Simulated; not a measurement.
# B₂H₂ (singlet): correlated methods under varied settings at distance B1–H3 = 1.677 Å

Aim: run B₂H₂ (singlet) at one geometry under a spread of methods and options, and see what each costs and gives.

Computed with an electronic-structure code, Gaussian basis. Level: the settings change from run to run.

18 further runs of the same task are left out: 17 that didn't finish, 1 set aside as unsound or not needed.

**1. The geometry**

The geometry derives from a PBE0/def2-TZVP stationary point (not a proven minimum). One bond is set to the value named and the two fragments are kept rigid.

4 atoms, charge 0, spin multiplicity 1.

Atoms are counted from 1 here; the program's logs count them from 0.

Bond lengths: B1–B2 1.762 Å, B1–H4 1.199 Å. Angles: B2–B1–H4 121.3°.

**2. NEVPT4(SD)(2,5)/6-31G**

File in.yaml:

```yaml
crystal:
  periodic: [false, false, false]
  atoms:
    - {symbol: B, position_ang: [0.000000, -0.017412, 0.742298]}
    - {symbol: B, position_ang: [0.000000, -0.017412, -1.020166]}
    - {symbol: H, position_ang: [0.000000, 1.414917, 1.614515]}
    - {symbol: H, position_ang: [0.000000, -1.041397, 1.365854]}
basis:
  gaussian: {orbitals: 6-31G}
correlation: {method: fic_nevpt4_sd, electrons: valence, active_space: {window: {electrons: 2, orbitals: 5}, states: [{multiplicity: 1, weights: [1, 1, 0.5, 1]}], root: 3}}
```

Started as:

```sh
$ dft run in.yaml --threads 1 --pin off --events-out ev --progress --plain --max-ram 2393MiB
```

The log of the run:

```text
Functional definition: HF
  name "HF"
  cite "Fock, Z. Phys. 61, 126 (1930) doi:10.1007/BF01340294"
  parent pbe
  exchange = exact_x
  correlation = 0
509 factors; integrals over basis functions are off by at most 1.7e-7 eV
mean field evaluation 1: about -1367.2408 eV, gradient 1.1e1 eV
mean field evaluation 2: about -1367.2368 eV, gradient 1.1e1 eV
mean field evaluation 4: about -1368.0805 eV, gradient 8.1e-1 eV
mean field evaluation 8: about -1368.0872 eV, gradient 1.1e-3 eV
mean field evaluation 16: about -1365.2090 eV, gradient 3.5e-5 eV
mean field evaluation 32: about -1365.2090 eV, gradient 6.1e-4 eV
mean field -1368.08724915 eV, -50.2762790832 hartree, gradient 2.8e-6 eV, S^2 0.000000; 3 other end points of the search recorded, 0 dependent functions left out; unrestricted orbitals would lower it
reference -1368.08724915 eV, -50.2762790832 hartree; 6, 6 occupied and 16, 16 virtual orbitals, 509 factors
state -1368.49448169 eV, -50.2912446033 hartree
state -1367.63562983 eV, -50.2596823794 hartree
state -1365.74619258 eV, -50.1902468411 hartree
state -1365.72372659 eV, -50.1894212313 hartree
state -1368.49448169 eV, -50.2912446033 hartree; corrected -1371.45766034 eV, -50.4001394103 hartree
state -1367.63562983 eV, -50.2596823794 hartree; corrected -1370.77372895 eV, -50.3750053951 hartree
state -1365.74619258 eV, -50.1902468411 hartree; corrected -1369.03174471 eV, -50.3109886549 hartree
state -1365.72372659 eV, -50.1894212313 hartree; corrected -1369.10850168 eV, -50.3138094215 hartree
Total energy: -1369.10850168 eV, -50.3138094215 hartree
```

Wall time 1.4 s (1 thread of Arm Neoverse N1, shared host).

From the report: 13 determinants; active occupations (of the averaged states) 1.02, 0.73, 0.21, 0.03, 0.01.

**3. CCSD on RHF/6-31G**

in.yaml: that of step 2 with these lines changed.

```diff
@@ -9,2 +9,3 @@
   gaussian: {orbitals: 6-31G}
-correlation: {method: fic_nevpt4_sd, electrons: valence, active_space: {window: {electrons: 2, orbitals: 5}, states: [{multiplicity: 1, weights: [1, 1, 0.5, 1]}], root: 3}}
+magnetization: {spin_polarized: false}
+correlation: {method: ccsd, electrons: all, diis_vectors: 1}
```

Same command.

The log of the run (excerpt; [...] marks lines left out):

```text
Functional definition: HF
  name "HF"
  cite "Fock, Z. Phys. 61, 126 (1930) doi:10.1007/BF01340294"
  parent pbe
[...]
316 factors; integrals over basis functions are off by at most 2.6e-4 eV
[...]
mean field -1368.08726905 eV, -50.2762798148 hartree, gradient 2.8e-6 eV, S^2 0.000000; 3 other end points of the search recorded, 0 dependent functions left out; unrestricted orbitals would lower it
[...]
determinant -1368.08726905 eV, -50.2762798148 hartree, with singles and doubles -1371.61502534 eV, -50.4059224672 hartree
determinant -1365.20900373 eV, -50.1705055150 hartree, with singles and doubles -1369.55732128 eV, -50.3303032379 hartree
reference -1368.08726905 eV, -50.2762798148 hartree; 6, 6 occupied and 16, 16 virtual orbitals, 316 factors
second order -2.44459611 eV of doubles, -0.00000000 eV of singles
cycle   1  -3.52742314 eV  change    3.3e-4 eV  update   2.3e-3
[...]
cycle  12  -3.52896958 eV  change   -2.6e-6 eV  update   1.3e-5
Total energy: -1371.61623863 eV, -50.4059670547 hartree
```

Wall time 0.48 s (1 thread of Arm Neoverse N1, shared host).

From the report: correlation -3.5290 eV; T1 0.012; largest double amplitude 0.11.

**4. BCCD(T) on UHF/6-31G**

in.yaml: that of step 3 with these lines changed.

```diff
@@ -9,3 +9,4 @@
   gaussian: {orbitals: 6-31G}
-magnetization: {spin_polarized: false}
-correlation: {method: ccsd, electrons: all, diis_vectors: 1}
+magnetization: {spin_polarized: true, initial_magnetization: 0}
+hamiltonian: {pseudopotentials: {relativity: none}}
+correlation: {method: bccd_t, electrons: outside_noble_gas}
```

The command is unchanged.

The log of the run (excerpt; [...] marks lines left out):

```text
Functional definition: HF
  name "HF"
  cite "Fock, Z. Phys. 61, 126 (1930) doi:10.1007/BF01340294"
  parent pbe
[...]
316 factors; integrals over basis functions are off by at most 2.6e-4 eV
[...]
mean field -1368.66954382 eV, -50.2976780180 hartree, gradient 3.0e-6 eV, S^2 0.826146; 22 other end points of the search recorded, 0 dependent functions left out
determinant -1368.66954382 eV, -50.2976780180 hartree, with singles and doubles -1371.72472595 eV, -50.4099538903 hartree
determinant -1368.31746153 eV, -50.2847392324 hartree, with singles and doubles -1371.43990898 eV, -50.3994870598 hartree
determinant -1368.24263656 eV, -50.2819894655 hartree, with singles and doubles -1371.56100416 eV, -50.4039372253 hartree
determinant -1367.01068455 eV, -50.2367160640 hartree, with singles and doubles -1370.28491069 eV, -50.3570416554 hartree
determinant -1365.52922362 eV, -50.1822733791 hartree, with singles and doubles -1369.14281865 eV, -50.3150705469 hartree
[...]
determinant -1368.31746153 eV, -50.2847392324 hartree, with singles and doubles -1371.55012667 eV, -50.4035374849 hartree
determinant -1368.24263656 eV, -50.2819894655 hartree, with singles and doubles -1371.65942645 eV, -50.4075541778 hartree
2 core orbitals not correlated: weight in the atoms' cores, before any rotation towards them, 1.000 or more for the frozen orbitals, at most 0.000 for the correlated occupied ones
reference -1368.24263656 eV, -50.2819894655 hartree; 4, 4 occupied and 16, 16 virtual orbitals, 316 factors
second order -2.25781915 eV of doubles, -0.00000000 eV of singles
cycle   1  -3.41237338 eV  change    4.4e-3 eV  update   7.1e-3
[...]
cycle  13  -3.41397894 eV  change   -6.8e-7 eV  update   6.3e-6
perturbative correction -0.22633594 eV, -0.0083176924 hartree
WARN: in the space of 8 natural orbitals, full CI finds another state of this spin 0.523 eV below this run's state, or below the method's energy where it doesn't find this run's state
WARN: the results are in doubt because among natural orbitals full CI differs from the method by +1.281 eV
Total energy: -1371.88295144 eV, -50.4157685697 hartree
In doubt: among natural orbitals full CI differs from the method by +1.281 eV
```

Wall time 3.3 s (1 thread of Arm Neoverse N1, shared host).

From the report: ⟨S²⟩ of the determinant 1.032 (pure singlet: 0.00); correlation -3.6403 eV; largest double amplitude 0.32. The determinant is far from a pure spin state, so its energy mixes those of several spin states (harmless only where they are near-degenerate, as at dissociation). The program marks this result as in doubt; its last lines say why.

**5. MRCISD+Q(8,6)/6-31G**

in.yaml: that of step 4 with these lines changed.

```diff
@@ -9,4 +9,2 @@
   gaussian: {orbitals: 6-31G}
-magnetization: {spin_polarized: true, initial_magnetization: 0}
-hamiltonian: {pseudopotentials: {relativity: none}}
-correlation: {method: bccd_t, electrons: outside_noble_gas}
+correlation: {method: fic_mrcisd_q, electrons: valence, active_space: {window: {electrons: 8, orbitals: 6}}}
```

Same command.

The log of the run (excerpt; [...] marks lines left out):

```text
Functional definition: HF
  name "HF"
  cite "Fock, Z. Phys. 61, 126 (1930) doi:10.1007/BF01340294"
  parent pbe
[...]
316 factors; integrals over basis functions are off by at most 2.6e-4 eV
[...]
mean field -1368.08726905 eV, -50.2762798148 hartree, gradient 2.8e-6 eV, S^2 0.000000; 3 other end points of the search recorded, 0 dependent functions left out; unrestricted orbitals would lower it
reference -1368.08726905 eV, -50.2762798148 hartree; 6, 6 occupied and 16, 16 virtual orbitals, 316 factors
state -1369.32046713 eV, -50.3215990084 hartree
contracted CI cycle   1: correlation 0.00000000 eV, 0.0000000000 hartree, residual 9.64e0 eV
contracted CI cycle   2: correlation -2.00321985 eV, -0.0736169716 hartree, residual 2.31e0 eV
contracted CI cycle   3: correlation -2.14564904 eV, -0.0788511477 hartree, residual 9.65e-1 eV
[...]
contracted CI cycle   2: correlation -2.30412848 eV, -0.0846751599 hartree, residual 2.17e0 eV
contracted CI cycle   3: correlation -2.44023283 eV, -0.0896769025 hartree, residual 7.66e-1 eV
contracted CI cycle   4: correlation -2.45598312 eV, -0.0902557151 hartree, residual 2.15e-1 eV
contracted CI cycle   5: correlation -2.45715044 eV, -0.0902986132 hartree, residual 6.21e-2 eV
contracted CI cycle   6: correlation -2.45725296 eV, -0.0903023807 hartree, residual 1.64e-2 eV
contracted CI cycle   7: correlation -2.45726003 eV, -0.0903026405 hartree, residual 5.10e-3 eV
contracted CI cycle   8: correlation -2.45726076 eV, -0.0903026672 hartree, residual 1.86e-3 eV
contracted CI cycle   9: correlation -2.45726087 eV, -0.0903026715 hartree, residual 7.73e-4 eV
state -1369.02213484 eV, -50.3106354989 hartree; corrected -1371.65067874 eV, -50.4072327056 hartree
state -1369.32046713 eV, -50.3215990084 hartree; corrected -1371.65302253 eV, -50.4073188382 hartree
Total energy: -1371.65302253 eV, -50.4073188382 hartree
```

It took 1.8 s on 1 thread of Arm Neoverse N1, shared host.

From the report: 125 determinants; active occupations 2.00, 2.00, 1.94, 1.90, 0.10, 0.06.

**6. CCSDT/6-31G**

in.yaml: that of step 5 with these lines changed.

```diff
@@ -9,2 +9,6 @@
   gaussian: {orbitals: 6-31G}
-correlation: {method: fic_mrcisd_q, electrons: valence, active_space: {window: {electrons: 8, orbitals: 6}}}
+magnetization: {spin_polarized: true, initial_magnetization: 0}
+hamiltonian: {xc: {name: r2SCAN}}
+correlation: {method: ccsdt, electrons: all, diis_vectors: 12}
+scf: {omitted_lower_state_checks: [cluster_reference]}
+output: {forces: true}
```

Launched as before.

The log of the run (excerpt; [...] marks lines left out):

```text
Functional definition: r2SCAN
  name "r2SCAN"
  cite "Furness, Kaplan, Ning, Perdew & Sun, J. Phys. Chem. Lett. 11, 8208 (2020) doi:10.1021/acs.jpclett.0c02405"
  cite "Furness, Kaplan, Ning, Perdew & Sun, J. Phys. Chem. Lett. 11, 9248 (2020) doi:10.1021/acs.jpclett.0c03077"
  parent r2scan
[...]
509 factors; integrals over basis functions are off by at most 1.7e-7 eV
[...]
mean field -1377.10278029 eV, -50.6075937417 hartree, gradient 3.1e-6 eV, S^2 0.908956; 17 other end points of the search recorded, 0 dependent functions left out
reference -1368.32993022 eV, -50.2851974482 hartree; 6, 6 occupied and 16, 16 virtual orbitals, 509 factors
second order -2.44012576 eV of doubles, -0.22042463 eV of singles
cycle   1  -3.06745674 eV  change   -4.1e-1 eV  update   8.1e-2
[...]
cycle  37  -3.78521626 eV  change    7.9e-8 eV  update   1.1e-7
WARN: the results are in doubt because among natural orbitals full CI differs from the method by +0.609 eV
[...]
Total energy: -1372.11514648 eV, -50.4243015801 hartree
Atom 0 at     0.000000    -0.017412     0.742298 Å, force    -0.000000     2.733953    -0.482684 eV/Å
Atom 1 at     0.000000    -0.017412    -1.020166 Å, force     0.000000     0.196622     2.342080 eV/Å
Atom 2 at     0.000000     1.414917     1.614515 Å, force     0.000000    -2.851279    -1.948820 eV/Å
Atom 3 at     0.000000    -1.041397     1.365854 Å, force     0.000000    -0.079295     0.089424 eV/Å
Dipole moment:    -0.000000    -0.090942    -0.200103 e Å
In doubt: among natural orbitals full CI differs from the method by +0.609 eV
Checks for a lower state left out: cluster_reference
```

It took 1.8 min on 1 thread of Arm Neoverse N1, shared host; peak memory 0.28 GiB.

From the report: ⟨S²⟩ of the determinant 0.909 (pure singlet: 0.00); correlation -3.7852 eV; T1 0.088; largest double amplitude 0.76. The determinant is far from a pure spin state, so its energy mixes those of several spin states (harmless only where they are near-degenerate, as at dissociation). The orbitals are Kohn-Sham ones, so correlation energy and T1 don't compare with those on Hartree-Fock orbitals. The program marks this result as in doubt; its last lines say why.

**7. All runs side by side**

 † marks a result that the program doubts.

```tsv
level	correlated	functions	energy (eV)	time
NEVPT4(SD)(2,5)/6-31G (excited root 3 of an average)	valence	22	-1369.1085	1.4 s
CCSD on RHF/6-31G	all	22	-1371.6162	0.48 s
BCCD(T) on UHF/6-31G †	outside noble gas	22	-1371.8830	3.3 s
MRCISD+Q(8,6)/6-31G	valence	22	-1371.6530	1.8 s
CCSDT/6-31G (on r2SCAN orbitals) †	all	22	-1372.1151	1.8 min
```

**8. Summary of results**

| quantity | value |
| --- | --- |
| runs | 5 |
| quickest | CCSD on RHF/6-31G, 0.48 s |
| slowest | CCSDT/6-31G (on r2SCAN orbitals) †, 1.8 min |

Total energies in different bases, with other cores or another treatment of relativity can't be set against each other. CCSDT/6-31G (on r2SCAN orbitals) † took 220 times as long as CCSD on RHF/6-31G; the jobs differ in more than the method.
